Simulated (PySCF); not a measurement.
# H2O (water): a chain of runs

Wanted: a series of 20 runs (PBE0-D4/def2-TZVP, CCSD(T)/def2-TZVPP, RI-MP2/def2-QZVPP, PBE-D4/def2-TZVPP, r2SCAN-D4/def2-TZVPP, B3LYP-D4/def2-TZVPP, PBE0-D4/def2-TZVPP, wB97M-V/def2-TZVPP, and more) of H2O. The job is set up through a Python script.

The results are computed with PySCF 2.14.0.

**What is known from experiment.**

The water molecule has been measured as vapour, isolated in solid neon, and enclosed singly in $\mathrm{C_{60}}$, where the cage alters its properties.

Infrared absorption of solid $\mathrm{H_2O@C_{60}}$ at 5 K puts the bending fundamental $\nu_2$ at $1569.2\ \mathrm{cm^{-1}}$ for ortho and $1571.0\ \mathrm{cm^{-1}}$ for para water, and the symmetric stretch $\nu_1$ at $3573.2$ and $3573.7\ \mathrm{cm^{-1}}$ respectively [2]. The antisymmetric stretch $\nu_3$, an average of two rovibrational lines, is $3659.6\ \mathrm{cm^{-1}}$ [2]. Combination bands lie at $5205.2$ ($\nu_2+\nu_3$), $6716.6$ ($2\nu_2+\nu_3$, 10 K) and $7065.8\ \mathrm{cm^{-1}}$ ($\nu_1+\nu_3$) [2]. The overtones $2\nu_2$, $3105.5\ \mathrm{cm^{-1}}$ at 10 K, and $2\nu_1$, $7027.0\ \mathrm{cm^{-1}}$, are estimates from para lines less their rotational energy [2]. Relative to free water, the cage lowers the bend and its overtone by 1.6% and the other frequencies by about 2.4% [2]. In solid neon at 6.5 K, a water band in the bending region appears at $1595.9\ \mathrm{cm^{-1}}$ [3]. Anharmonicity places the fundamentals of free water below its harmonic wavenumbers, by roughly $180\ \mathrm{cm^{-1}}$ for the stretches and $50\ \mathrm{cm^{-1}}$ for the bend, and the cage shift is additional.

The caged molecule also absorbs at $110\ \mathrm{cm^{-1}}$ through quantised motion of its centre of mass [2]. Fitted ground-state rotational constants, which absorb translation–rotation coupling, are $A=24.15\pm0.17$, $B=15.3\pm0.8$ and $C=8.48\pm0.07\ \mathrm{cm^{-1}}$ [2]. The dipole moment is $0.50\pm0.05$ D from infrared intensities, against $0.51\pm0.05$ D from earlier dielectric measurements [2]. Both are about a quarter of the free-molecule value, a reduction ascribed to the opposing dipole induced in the cage [2].

For $\mathrm{H_2{}^{17}O}$ vapour at 0.1–0.3 Pa, Lamb-dip spectroscopy gives $216698971.73\pm0.02$ MHz for the $1_{11}\leftarrow0_{00}$ line of the $(200)\leftarrow(000)$ overtone, with hyperfine structure removed [4]. This is a single rovibrational line, not the band origin. The $^{17}\mathrm{O}$ quadrupole coupling constants in the excited (200) state are $\chi_{aa}=-8.86\pm0.09$ and $\chi_{bb}=-1.86\pm0.14$ MHz, with $3\sigma$ uncertainties [4].

Electron impact gives an appearance energy of $12.6\pm0.5$ eV for $\mathrm{H_2O^+}$, measured on residual water from a copper carboxylate sample [5]. Emission from excited $\mathrm{H_2O^+}$ in high bending levels begins at $15.8\pm0.3$ eV, compared with an earlier $15.0\pm0.5$ eV [1]; these are not lowest ionisation energies.

Dissociation to $\mathrm{OH}(A\,^2\Sigma^+)$ has an emission threshold of $9.4\pm0.3$ eV, just above the thermochemical minimum, while an earlier measurement gave $9.0\pm0.3$ eV [1]. The two agree within their uncertainties. Balmer-$\alpha$ emission from the hydrogen fragment starts at $17.74\pm0.3$ eV, and emission from $\mathrm{OH^+}(A\,^3\Pi)$ at about $23.0\pm0.3$ eV [1]. The latter exceeds its thermochemical minimum by more than 1 eV, so it is better read as an onset of detectable emission than as a reaction energy.

Sources

[1] "Diagnostics of collisions between electrons and water molecules in near-ultraviolet and visible wavelengths" (2019, arXiv:1909.08878)
[2] "Infrared spectroscopy of endohedral water in C$_{60}$" (2021, arXiv:2102.06389)
[3] "Separate silicate and carbonaceous solids formed from mixed atomic and molecular species diffusing in neon ice" (2020, arXiv:2002.10728)
[4] "Hyperfine-Resolved Near-Infrared Spectra of H217O" (2021, doi:10.1021/acs.jpca.1c05681)
[5] "Electron interaction with copper(II) carboxylate compounds" (2018, doi:10.3762/bjnano.9.38)

The runs below aren't set against these values.

### 1 The structure to begin with

The species is H2O (3 atoms), meant as a singlet with charge 0. SMILES: `O`. All atoms were displaced at random from a relaxed shape. The run starts from this shape.

Bond lengths: O1–H2 0.966 Å, O1–H3 1.014 Å. Angles: H2–O1–H3 102.8°.

### 2 A structure relaxation at PBE0-D4/def2-TZVP (density fitting with def2-universal-jkfit) (run 1)

Input file mol.xyz:

```xyz
3

O     -0.335914     0.228187    -0.152791
H      0.485980     0.557955     0.234261
H     -0.174712    -0.771438    -0.203820
```

Input file run.py:

```python
# O
from pyscf import gto, dft
from pyscf.geomopt.geometric_solver import kernel as optimise

mol = gto.M(
    atom='mol.xyz',
    spin=0,
    verbose=3,
    max_memory=1860,
    basis='def2-tzvp',
)

ks = dft.RKS(mol)
ks.xc = 'pbe0'
ks = ks.density_fit(auxbasis='def2-universal-jkfit')
ks.grids.level = 4
ks.conv_tol = 1e-09
ks.max_cycle = 100
ks.disp = 'd4'
converged, mol_eq = optimise(ks, maxsteps=100)
print('converged:', converged)
print(mol_eq.tostring())

ks.reset(mol_eq)
mol = mol_eq
ks.kernel()
etot = ks.e_tot
print('E = %.10f Eh' % etot)
```

On the command line:

```sh
OMP_NUM_THREADS=1 python run.py
```

Log:

```text
maxiter                   100
----------------------------------------------------------
Custom engine selected.
Bonds will be generated from interatomic distances less than 1.20 times sum of covalent radii
9 internal coordinates being used (instead of 9 Cartesians)
Internal coordinate system (atoms numbered from 1):
Distance 1-2
Distance 1-3
Angle 2-1-3
Translation-X 1-3
Translation-Y 1-3
Translation-Z 1-3
Rotation-A 1-3
Rotation-B 1-3
Rotation-C 1-3
> ===== Optimization Info: ====
> Job type: Energy minimization
> Maximum number of optimization cycles: 100
> Initial / maximum trust radius (Angstrom): 0.100 / 0.300
> Convergence Criteria:
> Will converge when all 5 criteria are reached:
>  |Delta-E| < 1.00e-06
>  RMS-Grad  < 3.00e-04
>  Max-Grad  < 4.50e-04
>  RMS-Disp  < 1.20e-03
>  Max-Disp  < 1.80e-03
> === End Optimization Info ===

Geometry optimization cycle 1
Cartesian coordinates (Angstrom)
 Atom        New coordinates             dX        dY        dZ
   O  -0.335914   0.228187  -0.152791    0.000000  0.000000  0.000000
   H   0.485980   0.557955   0.234261   -0.000000  0.000000  0.000000
   H  -0.174712  -0.771438  -0.203820    0.000000  0.000000  0.000000

WARN: Mole.unit (angstrom) is changed to Bohr

converged SCF energy = -76.3749362533584
--------------- DFRKS_Scanner gradients ---------------
         x                y                z
0 O    -0.0135323019     0.0444166510    -0.0004276166
1 H     0.0050008615     0.0004250319     0.0021664075
2 H     0.0085315224    -0.0448412493    -0.0017389388
----------------------------------------------
cycle 1: E = -76.3749362534  dE = -76.3749  norm(grad) = 0.0653649
Step    0 : Gradient = 3.774e-02/4.643e-02 (rms/max) Energy = -76.3749362534
Hessian Eigenvalues: 5.00000e-02 5.00000e-02 5.00000e-02 ... 1.60000e-01 4.53381e-01 5.41046e-01

Geometry optimization cycle 2
Cartesian coordinates (Angstrom)
 Atom        New coordinates             dX        dY        dZ
   O  -0.330093   0.205437  -0.153039    0.005821 -0.022750 -0.000248
   H   0.480705   0.550602   0.231155   -0.005275 -0.007353 -0.003106
   H  -0.175261  -0.741349  -0.200461   -0.000549  0.030089  0.003359
converged SCF energy = -76.3774723860197
--------------- DFRKS_Scanner gradients ---------------
         x                y                z
0 O    -0.0033902394     0.0013914971    -0.0012686344
1 H     0.0016211714    -0.0013715272     0.0005222741
2 H     0.0017688426    -0.0000200457     0.0007459474
----------------------------------------------
cycle 2: E = -76.377472386  dE = -0.00253613  norm(grad) = 0.00484841
Step    1 : Displace = 2.280e-02/3.029e-02 (rms/max) Trust = 1.000e-01 (=) Grad = 2.799e-03/3.878e-03 (rms/max) E (change) = -76.3774723860 (-2.536e-03) Quality = 1.081
Hessian Eigenvalues: 5.00000e-02 5.00000e-02 5.00000e-02 ... 1.54786e-01 4.59903e-01 5.40135e-01

Geometry optimization cycle 3
Cartesian coordinates (Angstrom)
 Atom        New coordinates             dX        dY        dZ
   O  -0.325142   0.202267  -0.151317    0.004952 -0.003170  0.001721
   H   0.480579   0.557054   0.231874   -0.000126  0.006452  0.000719
   H  -0.180079  -0.744628  -0.202888   -0.004818 -0.003279 -0.002427
converged SCF energy = -76.3775132649285
--------------- DFRKS_Scanner gradients ---------------
         x                y                z
0 O    -0.0005043081    -0.0004550646    -0.0002679351
1 H     0.0005130747     0.0001889461     0.0002395988
2 H    -0.0000092514     0.0002658275     0.0000277903
----------------------------------------------
cycle 3: E = -76.3775132649  dE = -4.08789e-05  norm(grad) = 0.000980345
Step    2 : Displace = 6.312e-03/6.405e-03 (rms/max) Trust = 1.414e-01 (+) Grad = 5.660e-04/7.302e-04 (rms/max) E (change) = -76.3775132649 (-4.088e-05) Quality = 1.023
Hessian Eigenvalues: 5.00000e-02 5.00000e-02 5.00000e-02 ... 1.53178e-01 4.60694e-01 5.30639e-01

Geometry optimization cycle 4
Cartesian coordinates (Angstrom)
 Atom        New coordinates             dX        dY        dZ
   O  -0.324838   0.202432  -0.151165    0.000304  0.000165  0.000153
   H   0.480346   0.557059   0.231779   -0.000233  0.000005 -0.000095
   H  -0.180134  -0.744789  -0.202928   -0.000055 -0.000161 -0.000040
converged SCF energy = -76.3775136699111
--------------- DFRKS_Scanner gradients ---------------
         x                y                z
0 O     0.0000110439     0.0000516992     0.0000105398
1 H    -0.0000173701    -0.0000062910    -0.0000081018
2 H     0.0000058275    -0.0000457067    -0.0000029890
----------------------------------------------
cycle 4: E = -76.3775136699  dE = -4.04983e-07  norm(grad) = 7.37888e-05
Step    3 : Displace = 2.809e-04/3.715e-04 (rms/max) Trust = 2.000e-01 (+) Grad = 4.260e-05/5.391e-05 (rms/max) E (change) = -76.3775136699 (-4.050e-07) Quality = 0.944
Hessian Eigenvalues: 5.00000e-02 5.00000e-02 5.00000e-02 ... 1.53178e-01 4.60694e-01 5.30639e-01
Converged! =D

converged: True
O          -0.32483760        0.20243249       -0.15116470
H           0.48034620        0.55705892        0.23177856
H          -0.18013408       -0.74478945       -0.20292782
converged SCF energy = -76.3775136699319
E = -76.3775136699 Eh
```

It took 6.9 s on 1 thread of Arm Neoverse V1, shared host; peak memory 0.43 GiB.

Step by step:

| step | energy from the first frame kept (eV) | largest force (eV/Å) |
| --- | --- | --- |
| 0 | 0.0000 | 2.3877 |
| 1 | -0.0690 | 0.1994 |
| 2 | -0.0701 | 0.0375 |
| 3 | -0.0701 | 0.0028 |

After the run. Bond lengths: O1–H2 0.960 Å, O1–H3 0.960 Å. Angles: H2–O1–H3 105.1°.

### 3 Vibrational wavenumbers at PBE0-D4/def2-TZVP (density fitting with def2-universal-jkfit) (run 2)

Input file input.xyz:

```xyz
3
H2O
O     -0.053150     0.033146    -0.018532
H      0.752016     0.387890     0.364418
H      0.091654    -0.914031    -0.070248
```

Input file input.py:

```python
# O
import numpy
from pyscf import gto, dft, symm
from pyscf.hessian import thermo

mol = gto.M(
    atom='input.xyz',
    verbose=3,
    spin=0,
    basis='def2-tzvp',
    charge=0,
    max_memory=1860,
)

mf = dft.RKS(mol)
mf.xc = 'pbe0'
mf = mf.density_fit(auxbasis='def2-universal-jkfit')
mf.grids.level = 4
mf.max_cycle = 100
mf.conv_tol = 1e-09
mf.disp = 'd4'
mf.kernel()

e_final = mf.e_tot
print('E = %.10f Eh' % e_final)
hess = mf.Hessian().kernel()
modes = thermo.harmonic_analysis(mol, hess)
print('frequencies (1/cm)', numpy.round(modes['freq_wavenumber'], 1))
symm.geom.TOLERANCE = 1e-3  # for the symmetry number
th = thermo.thermo(mf, modes['freq_au'], 298.15, 101325)
thermo.dump_thermo(mol, th)
```

On the command line:

```sh
OMP_NUM_THREADS=1 python input.py
```

Log:

```text
converged SCF energy = -76.3775136718551
E = -76.3775136719 Eh

WARN: DFTD4 does not support analytical Hessian, using finite difference.

WARN: Mole.unit (angstrom) is changed to Bohr

frequencies (1/cm) [1623.1 3851.4 3959. ]
temperature 298.1500 [K]
pressure 101325.00 [Pa]
Rotational constants [GHz] 828.30248 432.21184 284.01275
Symmetry number 2
Zero-point energy (ZPE) 0.02149 [Eh]   56424.796 [J/mol]
                           tot       elec      trans        rot        vib
Entropy [J/mol/K]       188.584      0.000    144.804     43.751      0.029
Cv [J/mol/K]             25.146      0.000     12.472     12.472      0.203
Cp [J/mol/K]             33.460      0.000     20.786     12.472      0.203
Internal energy [J/mol]                      3718.434   3718.434  56432.501
Internal energy [Eh]   -76.35319  -76.37751
Enthalpy [J/mol]                             6197.391   3718.434  56432.501
Enthalpy [Eh]          -76.35224
Gibbs free energy [J/mol]                  -36975.931  -9325.892  56423.812
Gibbs free energy [Eh] -76.37366
```

Wall time 9.9 s (1 thread of Arm Neoverse V1, shared host); peak memory 0.58 GiB.

Runs 3 to 19 aren't shown in full; the table further down has their settings and results.

### 4 The doublet cation: a single-point energy at UB3LYP/6-31G(d) (spherical functions) (run 20)

Input file input.xyz:

```xyz
3

O     -0.324838     0.202432    -0.151165
H      0.480346     0.557059     0.231779
H     -0.180134    -0.744789    -0.202928
```

Input file job.py:

```python
from pyscf import gto, dft

system = gto.M(
    atom='input.xyz',
    spin=1,
    charge=1,
    basis='6-31g*',
    verbose=3,
    max_memory=1860,
)

myscf = dft.UKS(system, xc='b3lyp')
myscf.conv_tol = 1e-10
myscf.grids.level = 5
myscf.kernel()
if not myscf.converged:
    myscf = myscf.newton().run(myscf.mo_coeff, myscf.mo_occ)

etot = myscf.e_tot
print('E(%s) = %.9f' % ('B3LYP', etot))
```

On the command line:

```sh
OMP_NUM_THREADS=1 python job.py
```

Log:

```text
WARN: HOMO -0.427622019703755 >= LUMO -0.427622019703756

converged SCF energy = -75.951836025261  <S^2> = 0.75234386  2S+1 = 2.0023425
E(B3LYP) = -75.951836025
```

It took 2.4 s on 1 thread of Arm Neoverse V1, shared host; peak memory 0.18 GiB.

### 5 The series

| run | level | task | optimizer | partner | energy (Eh) | dipole moment (D) of the reference | HOMO energy (eV) | LUMO energy (eV) | wall time |
| --- | --- | --- | --- | --- | --- | --- | --- | --- | --- |
| 1 | PBE0-D4/def2-TZVP (density fitting with def2-universal-jkfit) | optimise | geomeTRIC | base | -76.377514 | 2.07 | -8.89 | 0.86 | 6.9 s |
| 2 | PBE0-D4/def2-TZVP (density fitting with def2-universal-jkfit) | frequencies | – | base | -76.377514 | 2.07 | -8.89 | 0.86 | 9.9 s |
| 3 | CCSD(T)/def2-TZVPP | energy | – | base | -76.337011 | 2.04 | -13.81 | 3.41 | 2.3 s |
| 4 | RI-MP2/def2-QZVPP (density fitting with def2-universal-jkfit) | energy | – | base | -76.349394 | 2.01 | -13.86 | 2.84 | 0.97 s |
| 5 | PBE-D4/def2-TZVPP | energy | – | base | -76.380265 | 1.89 | -6.99 | -0.03 | 2.8 s |
| 6 | r2SCAN-D4/def2-TZVPP | energy | – | base | -76.423243 | 1.93 | -7.42 | 0.91 | 5.4 s |
| 7 | B3LYP-D4/def2-TZVPP | energy | – | base | -76.466980 | 1.94 | -8.63 | 0.38 | 2.9 s |
| 8 | PBE0-D4/def2-TZVPP | energy | – | base | -76.380971 | 1.94 | -8.90 | 0.84 | 2.8 s |
| 9 | wB97M-V/def2-TZVPP | energy | – | base | -76.433423 | 1.94 | -11.47 | 2.27 | 9.9 s |
| 10 | B2PLYP/def2-TZVPP | energy | – | base | -76.413286 | 1.99 | -10.77 | 1.64 | 3 s |
| 11 | SVWN5/def2-TZVPP | energy | – | base | -75.904726 | 1.96 | -7.15 | -0.07 | 2.1 s |
| 12 | M06-2X/def2-TZVPP | energy | – | base | -76.429191 | 1.97 | -10.86 | 1.41 | 5.4 s |
| 13 | B3LYP/6-31G* (spherical functions) | energy | – | base | -76.406856 | 2.07 | -7.90 | 1.85 | 1.5 s |
| 14 | HF/STO-3G | energy | – | base | -74.963074 | 1.72 | -10.63 | 16.39 | 0.62 s |
| 15 | UCCSD(T)/def2-TZVPP | energy | – | cation | -75.875729 | – | -28.43 | -8.75 | 7.5 s |
| 16 | UPBE-D4/def2-TZVPP | energy | – | cation | -75.913436 | – | -21.27 | -18.34 | 5.1 s |
| 17 | UB3LYP-D4/def2-TZVPP | energy | – | cation | -75.999349 | – | -23.01 | -16.84 | 5.7 s |
| 18 | UPBE0-D4/def2-TZVPP | energy | – | cation | -75.920264 | – | -23.31 | -16.10 | 5.4 s |
| 19 | U-wB97M-V/def2-TZVPP | energy | – | cation | -75.970193 | – | -25.83 | -13.68 | 16 s |
| 20 | UB3LYP/6-31G* (spherical functions) | energy | – | cation | -75.951836 | – | -22.96 | -16.79 | 2.4 s |

### 6 Summary of results

| quantity | value |
| --- | --- |
| doublet cation, run 20: total energy | -75.95184 Eh |
| doublet cation, run 20: HOMO energy (highest over α and β) | -22.96 eV |
| doublet cation, run 20: LUMO energy (lowest over α and β) | -16.79 eV |
| doublet cation, run 20: ⟨S²⟩ | 0.752 |
| vertical ionisation energy (to the doublet cation), CCSD(T)/def2-TZVPP | 12.552 eV |
| vertical ionisation energy (to the doublet cation), PBE-D4/def2-TZVPP | 12.703 eV |
| vertical ionisation energy (to the doublet cation), B3LYP-D4/def2-TZVPP | 12.725 eV |
| vertical ionisation energy (to the doublet cation), PBE0-D4/def2-TZVPP | 12.536 eV |
| vertical ionisation energy (to the doublet cation), wB97M-V/def2-TZVPP | 12.605 eV |
| vertical ionisation energy (to the doublet cation), B3LYP/6-31G* | 12.382 eV |

At CCSD(T)/def2-TZVPP: removing an electron at fixed nuclei costs 12.55 eV (289 kcal/mol). At PBE-D4/def2-TZVPP: removing an electron at fixed nuclei costs 12.70 eV (293 kcal/mol). The negative HOMO energy of the first species, 6.99 eV, lies 5.72 eV below that difference. At B3LYP-D4/def2-TZVPP: removing an electron at fixed nuclei costs 12.72 eV (293 kcal/mol). The negative HOMO energy of the first species, 8.63 eV, lies 4.10 eV below that difference. At PBE0-D4/def2-TZVPP: the vertical ionisation energy comes to 12.54 eV (1210 kJ/mol). Totals of different functionals can't be ranked against each other. In run 14 the basis is minimal, so the values are rough. All runs together took 99 s, the longest 16 s.
